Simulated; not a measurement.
# H₂Cl (doublet): from Hartree-Fock to the top rungs at distance Cl1–H2 along a hydrogen transfer = 1.445 Å, cc-pVDZ, part 2 of 2

Gaussian basis; cc-pVDZ, core rule «outside noble gas», up to 5 orbitals frozen.

**14. CASSCF and MRCISD+Q, 9 electrons in 6 orbitals**

in.yaml

```yaml
crystal:
  periodic: [false, false, false]
  atoms:
    - {symbol: Cl, position_ang: [0.000000, 0.000000, -1.253000]}
    - {symbol: H, position_ang: [0.000000, 0.000000, 0.192000]}
    - {symbol: H, position_ang: [0.000000, 0.000000, 1.061000]}
basis:
  gaussian: {orbitals: cc-pVDZ}
magnetization: {spin_polarized: false, initial_magnetization: 1}
correlation: {method: fic_mrcisd_q, electrons: outside_noble_gas, active_space: {window: {electrons: 9, orbitals: 6}, shells: [{species: Cl, l: s, shell: 3}, {species: Cl, l: p, shell: 3}, {species: H, l: s, shell: 1}]}}
```

Command:

```bash
> dft run in.yaml --threads 1 --pin off --events-out ev --progress --plain --max-ram 3968MiB --backend cpu
```

Standard output, shortened:

```text
Functional definition: HF
  name "HF"
  cite "Fock, Z. Phys. 61, 126 (1930) doi:10.1007/BF01340294"
  parent pbe
[...]
475 factors; integrals over basis functions are off by at most 1.8e-7 eV
[...]
mean field -12532.31613139 eV, -460.5541231195 hartree, gradient 2.9e-6 eV, S^2 0.750000; 3 other end points of the search recorded, 0 dependent functions left out
reference -12532.31613139 eV, -460.5541231195 hartree; 10, 9 occupied and 18, 19 virtual orbitals, 475 factors
state -12533.08184186 eV, -460.5822624602 hartree
contracted CI cycle   1: correlation 0.00000000 eV, 0.0000000000 hartree, residual 1.75e1 eV
contracted CI cycle   2: correlation -4.00172581 eV, -0.1470607109 hartree, residual 2.84e0 eV
contracted CI cycle   3: correlation -4.11654533 eV, -0.1512802504 hartree, residual 5.80e-1 eV
contracted CI cycle   4: correlation -4.12168516 eV, -0.1514691358 hartree, residual 1.14e-1 eV
contracted CI cycle   5: correlation -4.12186970 eV, -0.1514759175 hartree, residual 2.15e-2 eV
contracted CI cycle   6: correlation -4.12187589 eV, -0.1514761452 hartree, residual 4.08e-3 eV
contracted CI cycle   7: correlation -4.12187612 eV, -0.1514761536 hartree, residual 8.35e-4 eV
state -12533.08184186 eV, -460.5822624602 hartree; corrected -12537.44516000 eV, -460.7426114445 hartree
Total energy: -12537.44516000 eV, -460.7426114445 hartree
Checks for a lower state left out: starts, orbital_swaps
```

Run time: 0.64 s. Hardware: 1 thread of AMD EPYC 7R13, shared host.

From the report: 32 determinants; active occupations 2.00, 2.00, 2.00, 1.97, 1.00, 0.03.

**15. CASSCF and NEVPT2, 9 electrons in 6 orbitals**

in.yaml

```yaml
crystal:
  periodic: [false, false, false]
  atoms:
    - {symbol: Cl, position_ang: [0.000000, 0.000000, -1.253000]}
    - {symbol: H, position_ang: [0.000000, 0.000000, 0.192000]}
    - {symbol: H, position_ang: [0.000000, 0.000000, 1.061000]}
basis:
  gaussian: {orbitals: cc-pVDZ}
magnetization: {spin_polarized: false, initial_magnetization: 1}
correlation: {method: sc_nevpt2, electrons: outside_noble_gas, active_space: {window: {electrons: 9, orbitals: 6}, shells: [{species: Cl, l: s, shell: 3}, {species: Cl, l: p, shell: 3}, {species: H, l: s, shell: 1}]}}
```

Same command.

Standard output:

```text
Functional definition: HF
  name "HF"
  cite "Fock, Z. Phys. 61, 126 (1930) doi:10.1007/BF01340294"
  parent pbe
  exchange = exact_x
  correlation = 0
475 factors; integrals over basis functions are off by at most 1.8e-7 eV
mean field evaluation 1: about -12531.8684 eV, gradient 9.1e0 eV
mean field evaluation 2: about -12531.8689 eV, gradient 9.1e0 eV
mean field evaluation 4: about -12532.3128 eV, gradient 7.8e-1 eV
mean field evaluation 8: about -12532.3161 eV, gradient 1.3e-3 eV
mean field evaluation 16: about -12530.5398 eV, gradient 1.5e-5 eV
mean field -12532.31613139 eV, -460.5541231195 hartree, gradient 2.9e-6 eV, S^2 0.750000; 3 other end points of the search recorded, 0 dependent functions left out
reference -12532.31613139 eV, -460.5541231195 hartree; 10, 9 occupied and 18, 19 virtual orbitals, 475 factors
state -12533.08184186 eV, -460.5822624602 hartree
state -12533.08184186 eV, -460.5822624602 hartree; corrected -12536.48460499 eV, -460.7073116989 hartree
Total energy: -12536.48460499 eV, -460.7073116989 hartree
Checks for a lower state left out: starts, orbital_swaps
```

Run time: 0.33 s. Hardware: 1 thread of AMD EPYC 7R13, shared host.

From the report: 32 determinants; active occupations 2.00, 2.00, 2.00, 1.97, 1.00, 0.03.

**16. Full CI**

in.yaml

```yaml
crystal:
  periodic: [false, false, false]
  atoms:
    - {symbol: Cl, position_ang: [0.000000, 0.000000, -1.253000]}
    - {symbol: H, position_ang: [0.000000, 0.000000, 0.192000]}
    - {symbol: H, position_ang: [0.000000, 0.000000, 1.061000]}
basis:
  gaussian: {orbitals: cc-pVDZ}
magnetization: {spin_polarized: false, initial_magnetization: 1}
correlation: {method: fci, electrons: outside_noble_gas}
```

Command:

```bash
> dft run in.yaml --threads 2 --pin off --events-out ev --progress --plain --max-ram 23808MiB --backend cuda --devices 0, --max-vram 18GiB
```

Standard output, shortened:

```text
Functional definition: HF
  name "HF"
  cite "Fock, Z. Phys. 61, 126 (1930) doi:10.1007/BF01340294"
  parent pbe
[...]
475 factors; integrals over basis functions are off by at most 1.8e-7 eV
[...]
mean field -12532.31613139 eV, -460.5541231195 hartree, gradient 2.9e-6 eV, S^2 0.750000; 3 other end points of the search recorded, 0 dependent functions left out
[...]
determinant -12532.31613139 eV, -460.5541231195 hartree, with singles and doubles -12537.34933229 eV, -460.7390898412 hartree
determinant -12530.53978615 eV, -460.4888436361 hartree, with singles and doubles -12535.35197517 eV, -460.6656883206 hartree
5 core orbitals not correlated: weight in the atoms' cores, before any rotation towards them, 1.000 or more for the frozen orbitals, at most 0.000 for the correlated occupied ones
reference -12532.31613139 eV, -460.5541231195 hartree; 5, 4 occupied and 18, 19 virtual orbitals, 475 factors
state -12537.44755635 eV, -460.7426995086 hartree
Total energy: -12537.44755635 eV, -460.7426995086 hartree
```

It took 9 s on 1 × H100 (card shared with other runs) with 2 threads of AMD EPYC 7R13, shared host; peak host memory 0.87 GiB.

From the report: 74,488,220 determinants, symmetry A1.

**17. How many determinants matter**

Natural occupations of the FCI state about the gap (report; correlated orbitals 1 to 10): 1.980, 1.963, 1.963, 1.950, 0.998, 0.034, 0.014, 0.014, 0.014, 0.014. The count of effectively unpaired electrons, Σ n²(2 − n)², is 1.03; a single determinant of this spin has 1.

**18. All levels against the top one**

The yardstick is full CI for this spin, exact in this basis with these frozen cores. Rows without a time come out of other runs: HF, MP2 and CCSD of CCSD(T), CCSDT of CCSDT(Q), CASSCF and MRCISD of the multireference runs.

Differences are taken before rounding.

| method | energy from the lowest RHF (kcal/mol) | from FCI (kcal/mol) | time |
| --- | --- | --- | --- |
| RHF | 0.00 | +118.33 |  |
| UHF | -6.58 | +111.76 |  |
| RMP2 | -103.89 | +14.44 |  |
| UMP2 | -102.43 | +15.90 |  |
| CISD | -110.74 | +7.60 | 0.54 s |
| RCCSD | -116.07 | +2.26 |  |
| UCCSD | -116.21 | +2.12 |  |
| RCCSD(T) | -117.93 | +0.40 | 0.66 s |
| UCCSD(T) | -117.93 | +0.41 | 0.58 s |
| BCCD(T) | -117.93 | +0.41 | 0.76 s |
| RCCSDT | -118.15 | +0.19 |  |
| UCCSDT | -118.16 | +0.17 |  |
| CISDTQ | -118.14 | +0.20 | 3.7 s (GPU) |
| RCCSDT(Q) | -118.32 | +0.01 | 4.2 s |
| UCCSDT(Q) | -118.32 | +0.01 | 3.7 s |
| RCCSDTQ | -118.33 | +0.01 | 10 s (GPU) |
| UCCSDTQ | -118.33 | 0.00 | 11 s (GPU) |
| CASSCF pair | -16.36 | +101.98 |  |
| NEVPT2 pair | -104.88 | +13.45 | 0.39 s |
| MRCISD pair | -112.55 | +5.78 |  |
| MRCISD+Q pair | -118.29 | +0.04 | 0.52 s |
| CASSCF valence | -17.66 | +100.68 |  |
| NEVPT2 valence | -96.13 | +22.21 | 0.33 s |
| MRCISD valence | -112.71 | +5.62 |  |
| MRCISD+Q valence | -118.28 | +0.06 | 0.64 s |
| FCI | -118.33 | 0 | 9 s (GPU) |

Some runs used a GPU and others CPU threads alone; cost is compared among the CPU runs only.

Among the levels timed on like hardware, those that no quicker one beats, quickest first: NEVPT2 valence (0.33 s, +22.21 kcal/mol); NEVPT2 pair (0.39 s, +13.45 kcal/mol); MRCISD+Q pair (0.52 s, +0.04 kcal/mol); UCCSDT(Q) (3.7 s, +0.01 kcal/mol). Runs this short are mostly start-up, so their order is noise.

**19. Results**

This closing draws on all 2 parts.

| quantity | value |
| --- | --- |
| FCI below the RHF energy | -5.1314 eV |
| RMP2 from FCI | +14.44 kcal/mol |
| UMP2 from FCI | +15.90 kcal/mol |
| RCCSD from FCI | +2.26 kcal/mol |
| RCCSD(T) from FCI | +0.40 kcal/mol |
| UCCSD(T) from FCI | +0.41 kcal/mol |
| RCCSDT(Q) from FCI | +0.01 kcal/mol |
| UCCSDT(Q) from FCI | +0.01 kcal/mol |
| NEVPT2 pair from FCI | +13.45 kcal/mol |
| MRCISD+Q pair from FCI | +0.04 kcal/mol |
| NEVPT2 valence from FCI | +22.21 kcal/mol |
| levels within 1 kcal/mol (43 meV) | RCCSD(T), UCCSD(T), BCCD(T), RCCSDT, UCCSDT, CISDTQ, RCCSDT(Q), UCCSDT(Q), RCCSDTQ, UCCSDTQ, MRCISD+Q pair, MRCISD+Q valence |
| T1 diagnostic | 0.019 |
| effectively unpaired electrons | 1.03 |

What this shows: RCCSD(T) lands +0.40 kcal/mol from the yardstick (0.3 % of the correlation energy). One determinant dominates. Of the multireference levels listed MRCISD+Q pair comes nearest in total energy (+0.04 kcal/mol), which doesn't show that its space is the better one. These misses are within one basis, not against nature; the frozen cores of restricted and unrestricted runs differ, which can shift their rows.
